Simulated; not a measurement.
**C3H7NO: a spread of methods and bases**

How do the results and run time of C3H7NO respond when the settings are drawn wide?

Program: an electronic-structure code, Gaussian basis. Level of theory: the settings change from run to run. These are calculated values, not measurements.

## (1) The relaxed structure

The geometry comes from an earlier relaxation with PBE0-D4 in a triple-zeta def2 set; it is a stationary point, not always the lowest conformer.

SMILES `CCC(N)=O`, 12 atoms, charge 0, spin multiplicity 1.

Atoms are counted from 1 here; the program's logs count them from 0.

Bond lengths: C1–C2 1.515 Å, C1–H6 1.092 Å, C1–H7 1.090 Å, C1–H8 1.091 Å, C2–C3 1.516 Å, C2–H9 1.095 Å, C2–H10 1.097 Å, C3–N4 1.358 Å, C3–O5 1.212 Å, N4–H11 1.003 Å, N4–H12 1.005 Å. Angles: C2–C1–H6 110.7°, C2–C1–H7 110.5°, C2–C1–H8 111.0°, H6–C1–H7 108.8°, H6–C1–H8 108.3°, H7–C1–H8 107.3°, C1–C2–C3 112.5°, C1–C2–H9 111.2°, C1–C2–H10 110.4°, C3–C2–H9 109.5°, C3–C2–H10 106.8°, H9–C2–H10 106.1°, C2–C3–N4 114.9°, C2–C3–O5 123.0°, N4–C3–O5 122.1°, C3–N4–H11 122.1°, C3–N4–H12 118.5°, H11–N4–H12 119.3°.

## (2) PBE/def2-TZVP

Input file in.yaml:

```yaml
crystal:
  periodic: [false, false, false]
  atoms:
    - {symbol: C, position_ang: [-0.476003, 1.606654, -0.210511]}
    - {symbol: C, position_ang: [-0.120145, 0.321412, 0.507641]}
    - {symbol: C, position_ang: [0.437704, -0.732495, -0.429212]}
    - {symbol: N, position_ang: [0.414165, -1.999664, 0.058284]}
    - {symbol: O, position_ang: [0.888764, -0.471965, -1.523767]}
    - {symbol: H, position_ang: [-0.803555, 2.368161, 0.499707]}
    - {symbol: H, position_ang: [0.384356, 1.986517, -0.761380]}
    - {symbol: H, position_ang: [-1.278094, 1.442796, -0.932344]}
    - {symbol: H, position_ang: [-0.984579, -0.085680, 1.042313]}
    - {symbol: H, position_ang: [0.647517, 0.508672, 1.267938]}
    - {symbol: H, position_ang: [0.061716, -2.212256, 0.972568]}
    - {symbol: H, position_ang: [0.828153, -2.732153, -0.491227]}
basis:
  gaussian: {orbitals: def2-TZVP}
hamiltonian: {xc: {name: PBE}}
```

The run is started by

```bash
dft run in.yaml --threads 4 --pin off --events-out ev --progress --plain --max-ram 10444MiB
```

Log:

```text
Functional definition: PBE
  name "PBE"
  cite "Perdew, Burke & Ernzerhof, Phys. Rev. Lett. 77, 3865 (1996) doi:10.1103/PhysRevLett.77.3865"
  parent pbe
  parameter kappa = 0.804
  parameter beta = 0.06672455060314922
  exchange = pbe_x(kappa = kappa, mu = beta*pi^2/3)
  correlation = pbe_c(beta = beta)
1154 factors; their error is unknown
mean field evaluation 1: about -6740.7153 eV, gradient 9.0e1 eV
mean field evaluation 2: about -6703.9801 eV, gradient 1.5e2 eV
mean field evaluation 4: about -6756.7625 eV, gradient 1.8e1 eV
mean field evaluation 8: about -6757.3249 eV, gradient 2.6e-1 eV
mean field evaluation 16: about -6757.2901 eV, gradient 1.0e-3 eV
mean field -6757.29012338 eV, -248.3258317785 hartree, gradient 7.0e-5 eV, S^2 0.000000; 0 other end points of the search recorded, 0 dependent functions left out
reference -6757.29016293 eV, -248.3258332318 hartree; 20, 20 occupied and 177, 177 virtual orbitals, 1154 factors
Total energy: -6757.29016293 eV, -248.3258332318 hartree
```

Wall time 1.4 s (4 threads of Arm Neoverse V1, shared host).

## (3) LC-wPBE/def2-TZVPD

Set apart from the defaults: atoms shaken by 0.15 Å.

Input file in.yaml:

```yaml
crystal:
  periodic: [false, false, false]
  atoms:
    - {symbol: C, position_ang: [-0.359426, 1.282821, -0.144920]}
    - {symbol: C, position_ang: [0.186986, 0.219567, 0.286049]}
    - {symbol: C, position_ang: [0.193567, -0.708063, -0.449732]}
    - {symbol: N, position_ang: [0.341520, -2.153723, -0.158785]}
    - {symbol: O, position_ang: [1.058602, -0.172973, -1.439157]}
    - {symbol: H, position_ang: [-0.973924, 2.381477, 0.482546]}
    - {symbol: H, position_ang: [0.626109, 2.009516, -0.773487]}
    - {symbol: H, position_ang: [-1.083492, 1.088784, -0.998617]}
    - {symbol: H, position_ang: [-0.772985, 0.046355, 1.124894]}
    - {symbol: H, position_ang: [0.538671, 0.526195, 1.351640]}
    - {symbol: H, position_ang: [0.194499, -2.252002, 0.941517]}
    - {symbol: H, position_ang: [1.130788, -2.833949, -0.665275]}
basis:
  gaussian: {orbitals: def2-TZVPD}
hamiltonian: {xc: {name: LC-wPBE}}
```

The command is unchanged.

Log, cut to the lines that bear on the results:

```text
Functional definition: LC-wPBE
  name "LC-wPBE"
  cite "Vydrov & Scuseria, J. Chem. Phys. 125, 234109 (2006) doi:10.1063/1.2409292"
  cite "Heyd & Scuseria, J. Chem. Phys. 120, 7274 (2004) doi:10.1063/1.1668634"
  cite "Ernzerhof & Perdew, J. Chem. Phys. 109, 3313 (1998) doi:10.1063/1.476928"
  cite "Perdew, Burke & Ernzerhof, Phys. Rev. Lett. 77, 3865 (1996) doi:10.1103/PhysRevLett.77.3865"
  parent pbe
[...]
1242 factors; their error is unknown
607 factors; integrals over basis functions are off by at most 3.6e-5 eV
[...]
mean field -6749.63964631 eV, -248.0446819320 hartree, gradient 7.5e-5 eV, S^2 0.000000; 0 other end points of the search recorded, 0 dependent functions left out
reference -6749.63964632 eV, -248.0446819323 hartree; 20, 20 occupied and 231, 231 virtual orbitals, 1242 factors
Total energy: -6749.63964632 eV, -248.0446819323 hartree
```

Run time: 3.7 s. Hardware: 4 threads of Arm Neoverse V1, shared host; peak memory 0.52 GiB.

## (4) CCSD/def2-TZVP

Options: correlated electrons set to all, 4 DIIS vectors, the search for lower states set to off.

Input file in.yaml:

```yaml
crystal:
  periodic: [false, false, false]
  atoms:
    - {symbol: C, position_ang: [-0.476003, 1.606654, -0.210511]}
    - {symbol: C, position_ang: [-0.120145, 0.321412, 0.507641]}
    - {symbol: C, position_ang: [0.437704, -0.732495, -0.429212]}
    - {symbol: N, position_ang: [0.414165, -1.999664, 0.058284]}
    - {symbol: O, position_ang: [0.888764, -0.471965, -1.523767]}
    - {symbol: H, position_ang: [-0.803555, 2.368161, 0.499707]}
    - {symbol: H, position_ang: [0.384356, 1.986517, -0.761380]}
    - {symbol: H, position_ang: [-1.278094, 1.442796, -0.932344]}
    - {symbol: H, position_ang: [-0.984579, -0.085680, 1.042313]}
    - {symbol: H, position_ang: [0.647517, 0.508672, 1.267938]}
    - {symbol: H, position_ang: [0.061716, -2.212256, 0.972568]}
    - {symbol: H, position_ang: [0.828153, -2.732153, -0.491227]}
basis:
  gaussian: {orbitals: def2-TZVP}
hamiltonian: {xc: {name: HF}}
correlation: {method: ccsd, electrons: all, diis_vectors: 4}
scf: {lower_state_search: off}
```

The command is unchanged.

Log, cut to the lines that bear on the results:

```text
Functional definition: HF
  name "HF"
  cite "Fock, Z. Phys. 61, 126 (1930) doi:10.1007/BF01340294"
  parent pbe
[...]
1354 factors; integrals over basis functions are off by at most 9.4e-4 eV
[...]
mean field -6724.33228189 eV, -247.1146534434 hartree, gradient 2.2e-6 eV, S^2 0.000000; 0 other end points of the search recorded, 0 dependent functions left out
reference -6724.33228189 eV, -247.1146534434 hartree; 20, 20 occupied and 177, 177 virtual orbitals, 1354 factors
second order -27.75916051 eV of doubles, -0.00000000 eV of singles
cycle   1  -28.01641397 eV  change   -2.6e-1 eV  update   1.1e-1
[...]
cycle  10  -28.78970462 eV  change   -1.3e-5 eV  update   1.4e-5
Total energy: -6753.12198651 eV, -248.1726555739 hartree
Checks for a lower state left out: stability, starts, cluster_reference, orbital_swaps, neighbouring_geometries, increment
```

Run time: 41 s. Hardware: 4 threads of Arm Neoverse V1, shared host; peak memory 3 GiB.

T1 0.012.

## (5) wB97/cc-pVTZ-DK

This run has high accuracy.

Changes to in.yaml since step 4:

```diff
@@ -16,5 +16,4 @@
 basis:
-  gaussian: {orbitals: def2-TZVP}
-hamiltonian: {xc: {name: HF}}
-correlation: {method: ccsd, electrons: all, diis_vectors: 4}
-scf: {lower_state_search: off}
+  gaussian: {orbitals: cc-pVTZ-DK}
+hamiltonian: {xc: {name: wB97}}
+accuracy: high
```

Same command.

Log, cut to the lines that bear on the results:

```text
Functional definition: wB97
  name "wB97"
  cite "Chai & Head-Gordon, J. Chem. Phys. 128, 084106 (2008) doi:10.1063/1.2834918"
  cite "Becke, J. Chem. Phys. 107, 8554 (1997) doi:10.1063/1.475007"
[...]
  # The coefficients of nought are those of the uniform gas.
[...]
      + integral(e_c_pw_opposite_spin*poly(b97_u_opposite, 1, cos1, cos2, cos3, cos4))
4511 factors; integrals over basis functions are off by at most 6.6e-9 eV
721 factors; integrals over basis functions are off by at most 2.1e-9 eV
[...]
mean field -6767.69660754 eV, -248.7082630176 hartree, gradient 3.0e-8 eV, S^2 0.000000; 0 other end points of the search recorded, 0 dependent functions left out
reference -6767.69660649 eV, -248.7082629790 hartree; 20, 20 occupied and 228, 228 virtual orbitals, 4511 factors
Total energy: -6767.69660649 eV, -248.7082629790 hartree
Relativity: scalar
```

Wall time 26 s (4 threads of Arm Neoverse V1, shared host); peak memory 2.2 GiB.

## (6) B97M-V/pcseg-2

This run has a point charge of 0.50 e beside it.

Changes to in.yaml since step 5:

```diff
@@ -16,4 +16,3 @@
 basis:
-  gaussian: {orbitals: cc-pVTZ-DK}
-hamiltonian: {xc: {name: wB97}}
-accuracy: high
+  gaussian: {orbitals: pcseg-2, point_charges: [{charge: 0.50, position_ang: [4.254, 0.597, 0.430]}]}
+hamiltonian: {xc: {name: B97M-V}}
```

Same command.

Log, cut to the lines that bear on the results:

```text
Functional definition: B97M-V
  name "B97M-V"
  cite "Mardirossian & Head-Gordon, J. Chem. Phys. 142, 074111 (2015) doi:10.1063/1.4907719"
  cite "Becke, J. Chem. Phys. 107, 8554 (1997) doi:10.1063/1.475007"
  cite "Vydrov & Van Voorhis, J. Chem. Phys. 133, 244103 (2010) doi:10.1063/1.3521275"
  # Of w^i u^j: cxij and so on, Table III.
[...]
  gx(w, u) = cx00 + cx01*u + cx02*u^2 + (cx10 + cx11*u)*w
  gss(w, u) = css00 + css02*u^2 + css10*w + (css32*w^3 + css42*w^4)*u^2
  gos(w, u) = cos00 + cos01*u + cos03*u^3 + cos10*w + cos32*w^3*u^2
[...]
      + integral(e_c_pw_mod_opposite_spin*gos(b97_w_opposite, b97_u_opposite)) + vv10(b, c)
1150 factors; their error is unknown
[...]
mean field -6764.65505790 eV, -248.5964881298 hartree, gradient 3.9e-5 eV, S^2 0.000000; 0 other end points of the search recorded, 0 dependent functions left out
reference -6764.65512993 eV, -248.5964907771 hartree; 20, 20 occupied and 228, 228 virtual orbitals, 1150 factors
Total energy: -6764.65512993 eV, -248.5964907771 hartree
```

Wall time 8.5 s (4 threads of Arm Neoverse V1, shared host); peak memory 0.35 GiB.

## (7) SPW92/def2-TZVP

Set apart from the defaults: atoms shaken by 0.15 Å, a grid of angular degree 47, high accuracy.

Input file in.yaml:

```yaml
crystal:
  periodic: [false, false, false]
  atoms:
    - {symbol: C, position_ang: [-0.580777, 1.657754, -0.237223]}
    - {symbol: C, position_ang: [-0.197401, 0.442796, 0.784021]}
    - {symbol: C, position_ang: [0.152868, -0.912929, -0.688015]}
    - {symbol: N, position_ang: [0.202531, -2.020374, -0.025951]}
    - {symbol: O, position_ang: [0.536787, -0.351569, -1.700194]}
    - {symbol: H, position_ang: [-0.803515, 2.473118, 0.484364]}
    - {symbol: H, position_ang: [0.568981, 2.028312, -0.533496]}
    - {symbol: H, position_ang: [-1.320373, 1.687886, -1.106075]}
    - {symbol: H, position_ang: [-0.660599, -0.048809, 0.910774]}
    - {symbol: H, position_ang: [0.771519, 0.322924, 1.383240]}
    - {symbol: H, position_ang: [0.020741, -2.447638, 0.950926]}
    - {symbol: H, position_ang: [1.057958, -2.976808, -0.565832]}
basis:
  gaussian: {orbitals: def2-TZVP, final_grid: {core_spheres: 20, valence_spheres: 16, degree: 47}}
hamiltonian: {xc: {name: SPW92}}
accuracy: high
output: {forces: true}
```

Same command.

Log, cut to the lines that bear on the results:

```text
Functional definition: SPW92
  name "SPW92"
  cite "Dirac, Proc. Camb. Phil. Soc. 26, 376 (1930) doi:10.1017/S0305004100016108"
  cite "Slater, Phys. Rev. 81, 385 (1951) doi:10.1103/PhysRev.81.385"
  cite "Perdew & Wang, Phys. Rev. B 45, 13244 (1992) doi:10.1103/PhysRevB.45.13244"
[...]
3697 factors; integrals over basis functions are off by at most 2.2e-8 eV
[...]
mean field -6696.71764130 eV, -246.0998341197 hartree, gradient 4.9e-8 eV, S^2 0.000000; 0 other end points of the search recorded, 0 dependent functions left out
[...]
reference -6696.71764518 eV, -246.0998342619 hartree; 20, 20 occupied and 177, 177 virtual orbitals, 3697 factors
Total energy: -6696.71764518 eV, -246.0998342619 hartree
Atom 0 at    -0.580777     1.657754    -0.237223 Å, force     4.087635     0.504017     2.516576 eV/Å
Atom 1 at    -0.197401     0.442796     0.784021 Å, force    34.315477    34.578235   -14.032075 eV/Å
Atom 2 at     0.152868    -0.912929    -0.688015 Å, force     1.232638     4.432945     1.835832 eV/Å
Atom 3 at     0.202531    -2.020374    -0.025951 Å, force     3.326331    -5.668448    -1.178164 eV/Å
Atom 4 at     0.536787    -0.351569    -1.700194 Å, force    -0.725098    -2.448524     0.909398 eV/Å
Atom 5 at    -0.803515     2.473118     0.484364 Å, force    -0.464282     0.141916    -0.363437 eV/Å
Atom 6 at     0.568981     2.028312    -0.533496 Å, force    -2.943757    -0.902457    -0.093749 eV/Å
Atom 7 at    -1.320373     1.687886    -1.106075 Å, force     0.978662    -0.893758     1.131690 eV/Å
Atom 8 at    -0.660599    -0.048809     0.910774 Å, force   -35.789917   -35.486228    10.987041 eV/Å
Atom 9 at     0.771519     0.322924     1.383240 Å, force    -1.162481     0.963257    -1.055133 eV/Å
Atom 10 at     0.020741    -2.447638     0.950926 Å, force    -0.078642     2.071359    -1.902107 eV/Å
Atom 11 at     1.057958    -2.976808    -0.565832 Å, force    -2.776565     2.707686     1.244126 eV/Å
Dipole moment:    -0.009771    -0.509867     0.581531 e Å
```

Wall time 8.5 s (4 threads of Arm Neoverse V1, shared host); peak memory 0.95 GiB.

Largest force 51.584 eV/Å, dipole 3.72 D.

## (8) r2SCAN50/cc-pVTZ-DK

This run has atoms shaken by 0.03 Å, density fitting with def2-universal-jkfit.

Input file in.yaml:

```yaml
crystal:
  periodic: [false, false, false]
  atoms:
    - {symbol: C, position_ang: [-0.512189, 1.556380, -0.211071]}
    - {symbol: C, position_ang: [-0.090578, 0.308467, 0.429732]}
    - {symbol: C, position_ang: [0.461612, -0.750803, -0.372157]}
    - {symbol: N, position_ang: [0.394340, -2.011875, 0.027639]}
    - {symbol: O, position_ang: [0.887792, -0.434998, -1.529504]}
    - {symbol: H, position_ang: [-0.805390, 2.342897, 0.484393]}
    - {symbol: H, position_ang: [0.345352, 1.947721, -0.793844]}
    - {symbol: H, position_ang: [-1.305430, 1.371617, -0.917189]}
    - {symbol: H, position_ang: [-0.959342, -0.022610, 0.994122]}
    - {symbol: H, position_ang: [0.647201, 0.590682, 1.238238]}
    - {symbol: H, position_ang: [0.020704, -2.218593, 0.951082]}
    - {symbol: H, position_ang: [0.753899, -2.710816, -0.434999]}
basis:
  gaussian: {orbitals: cc-pVTZ-DK, fitting: {mean_field: def2-universal-jkfit}}
hamiltonian: {xc: {name: r2SCAN50}}
output: {forces: true}
```

Same command.

Log, cut to the lines that bear on the results:

```text
Functional definition: r2SCAN50
  name "r2SCAN50"
  cite "Bursch, Neugebauer, Ehlert & Grimme, J. Chem. Phys. 156, 134105 (2022) doi:10.1063/5.0086040"
  cite "Furness, Kaplan, Ning, Perdew & Sun, J. Phys. Chem. Lett. 11, 8208 (2020) doi:10.1021/acs.jpclett.0c02405"
  cite "Furness, Kaplan, Ning, Perdew & Sun, J. Phys. Chem. Lett. 11, 9248 (2020) doi:10.1021/acs.jpclett.0c03077"
  parent r2scan
[...]
505 factors; integrals over basis functions are off by at most 9.1e-1 eV
[...]
mean field -6762.74220898 eV, -248.5261922287 hartree, gradient 7.0e-5 eV, S^2 0.000000; 0 other end points of the search recorded, 0 dependent functions left out
[...]
reference -6762.74221531 eV, -248.5261924614 hartree; 20, 20 occupied and 228, 228 virtual orbitals, 505 factors
Total energy: -6762.74221531 eV, -248.5261924614 hartree
Relativity: scalar
[...]
Atom 2 at     0.461612    -0.750803    -0.372157 Å, force     1.432765     1.133784    -6.543449 eV/Å
Atom 3 at     0.394340    -2.011875     0.027639 Å, force    -2.612056     3.471975     4.777881 eV/Å
Atom 4 at     0.887792    -0.434998    -1.529504 Å, force    -0.957690    -1.560201     3.952386 eV/Å
Atom 5 at    -0.805390     2.342897     0.484393 Å, force    -0.020733    -0.519009     0.001552 eV/Å
Atom 6 at     0.345352     1.947721    -0.793844 Å, force    -0.772370    -0.139044     0.289177 eV/Å
Atom 7 at    -1.305430     1.371617    -0.917189 Å, force    -0.169619     0.134139    -0.074170 eV/Å
Atom 8 at    -0.959342    -0.022610     0.994122 Å, force     0.169196    -0.558829     0.148035 eV/Å
Atom 9 at     0.647201     0.590682     1.238238 Å, force    -0.603241    -0.610331    -0.868186 eV/Å
Atom 10 at     0.020704    -2.218593     0.951082 Å, force     0.404602     0.240521    -0.968076 eV/Å
Atom 11 at     0.753899    -2.710816    -0.434999 Å, force     2.237046    -3.796094    -3.077177 eV/Å
Dipole moment:    -0.266970    -0.365559     0.791303 e Å
```

Wall time 4.1 s (4 threads of Arm Neoverse V1, shared host); peak memory 0.38 GiB.

Largest force 6.794 eV/Å, dipole 4.38 D.

## (9) rPW86-PBE/def2-SVPD

This run has relativity set to none.

Input file in.yaml:

```yaml
crystal:
  periodic: [false, false, false]
  atoms:
    - {symbol: C, position_ang: [-0.476003, 1.606654, -0.210511]}
    - {symbol: C, position_ang: [-0.120145, 0.321412, 0.507641]}
    - {symbol: C, position_ang: [0.437704, -0.732495, -0.429212]}
    - {symbol: N, position_ang: [0.414165, -1.999664, 0.058284]}
    - {symbol: O, position_ang: [0.888764, -0.471965, -1.523767]}
    - {symbol: H, position_ang: [-0.803555, 2.368161, 0.499707]}
    - {symbol: H, position_ang: [0.384356, 1.986517, -0.761380]}
    - {symbol: H, position_ang: [-1.278094, 1.442796, -0.932344]}
    - {symbol: H, position_ang: [-0.984579, -0.085680, 1.042313]}
    - {symbol: H, position_ang: [0.647517, 0.508672, 1.267938]}
    - {symbol: H, position_ang: [0.061716, -2.212256, 0.972568]}
    - {symbol: H, position_ang: [0.828153, -2.732153, -0.491227]}
basis:
  gaussian: {orbitals: def2-SVPD}
hamiltonian: {xc: {name: rPW86-PBE}, pseudopotentials: {relativity: none}}
```

The command is unchanged.

Log:

```text
Functional definition: rPW86-PBE
  name "rPW86-PBE"
  cite "Murray, Lee & Langreth, J. Chem. Theory Comput. 5, 2754 (2009) doi:10.1021/ct900365q"
  cite "Perdew, Burke & Ernzerhof, Phys. Rev. Lett. 77, 3865 (1996) doi:10.1103/PhysRevLett.77.3865"
  parent pbe
  exchange = rpw86_x
  correlation = pbe_c
1315 factors; their error is unknown
mean field evaluation 1: about -6757.6312 eV, gradient 8.4e1 eV
mean field evaluation 2: about -6689.5754 eV, gradient 1.8e2 eV
mean field evaluation 4: about -6772.3970 eV, gradient 1.1e1 eV
mean field evaluation 8: about -6772.6699 eV, gradient 2.2e-1 eV
mean field evaluation 16: about -6772.5882 eV, gradient 3.0e-4 eV
mean field -6772.58824438 eV, -248.8880273559 hartree, gradient 4.9e-5 eV, S^2 0.000000; 0 other end points of the search recorded, 0 dependent functions left out
reference -6772.58836104 eV, -248.8880316429 hartree; 20, 20 occupied and 139, 139 virtual orbitals, 1315 factors
Total energy: -6772.58836104 eV, -248.8880316429 hartree
```

It took 3.5 s on 4 threads of Arm Neoverse V1, shared host.

## (10) B2PLYP/def2-TZVP

Options: density fitting with cc-pVTZ-jkfit, high accuracy.

Changes to in.yaml since step 9:

```diff
@@ -16,3 +16,4 @@
 basis:
-  gaussian: {orbitals: def2-SVPD}
-hamiltonian: {xc: {name: rPW86-PBE}, pseudopotentials: {relativity: none}}
+  gaussian: {orbitals: def2-TZVP, fitting: {mean_field: cc-pVTZ-jkfit}}
+hamiltonian: {xc: {name: B2PLYP}}
+accuracy: high
```

The command is unchanged.

Log, cut to the lines that bear on the results:

```text
Functional definition: B2PLYP
  name "B2PLYP"
  cite "Grimme, J. Chem. Phys. 124, 034108 (2006) doi:10.1063/1.2148954"
  cite "Becke, Phys. Rev. A 38, 3098 (1988) doi:10.1103/PhysRevA.38.3098"
  cite "Lee, Yang & Parr, Phys. Rev. B 37, 785 (1988) doi:10.1103/PhysRevB.37.785"
[...]
605 factors; integrals over basis functions are off by at most 7.0e-1 eV
[...]
mean field -6751.65470172 eV, -248.1187338522 hartree, gradient 5.8e-8 eV, S^2 0.000000; 0 other end points of the search recorded, 0 dependent functions left out
5 core orbitals not correlated: weight in the atoms' cores, before any rotation towards them, 1.000 or more for the frozen orbitals, at most 0.000 for the correlated occupied ones
reference -6751.65472940 eV, -248.1187348695 hartree; 15, 15 occupied and 177, 177 virtual orbitals, 605 factors
second order -30.63355552 eV of doubles, -0.00000000 eV of singles
Total energy: -6759.92578939 eV, -248.4226907178 hartree
```

Run time: 4.6 s. Hardware: 4 threads of Arm Neoverse V1, shared host; peak memory 0.32 GiB.

## (11) The runs in one table

```
              level  charge  multiplicity               geometry  functions  energy (eV)   time
      PBE/def2-TZVP       0             1                relaxed        197    -6757.290  1.4 s
 LC-wPBE/def2-TZVPD       0             1                 shaken        251    -6749.640  3.7 s
     CCSD/def2-TZVP       0             1                relaxed        197    -6753.122   41 s
    wB97/cc-pVTZ-DK       0             1                relaxed        248    -6767.697   26 s
     B97M-V/pcseg-2       0             1  relaxed, point charge        248    -6764.655  8.5 s
    SPW92/def2-TZVP       0             1                 shaken        197    -6696.718  8.5 s
r2SCAN50/cc-pVTZ-DK       0             1                 shaken        248    -6762.742  4.1 s
rPW86-PBE/def2-SVPD       0             1                relaxed        159    -6772.588  3.5 s
   B2PLYP/def2-TZVP       0             1                relaxed        197    -6759.926  4.6 s
```

## (12) Results

```
                                         quantity                 value
                                             runs                     9
                                         quickest  PBE/def2-TZVP, 1.4 s
                                          slowest  CCSD/def2-TZVP, 41 s
spread of total energies, same state and geometry               19.5 eV
```

In words: CCSD/def2-TZVP took 29 times as long as PBE/def2-TZVP. The jobs differ in tasks and options as well as level. 
